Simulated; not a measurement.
Problem. CuI (zinc blende, space group No. 216) is relaxed with the unnamed program at the LDA level (PAW). What lattice parameters of the conventional cell result?

Solution. a = 5.862 Å.

Problem. Is it a metal or does it have a gap at this level?

Solution. A gap of 1.22 eV, direct.

Measured, for comparison: gap (eV) 3.12 [temperature not stated; as given in arXiv:2211.14644] against 1.22 (no spin–orbit coupling); a (Å) 6.053 [temperature not stated; as given in arXiv:2305.18931] against 5.862. The calculation is for a static lattice.

Space group F-43m (zinc blende). The cell was relaxed with LDA under the symmetry of its start; phonons on a q-mesh show no instability. No spin polarisation was allowed. The volume moved by -17 % from the start of the relaxation. Scalar-relativistic: spin–orbit coupling is off unless named, which matters more the heavier the elements.

Potentials: the later of the program's two PAW sets.
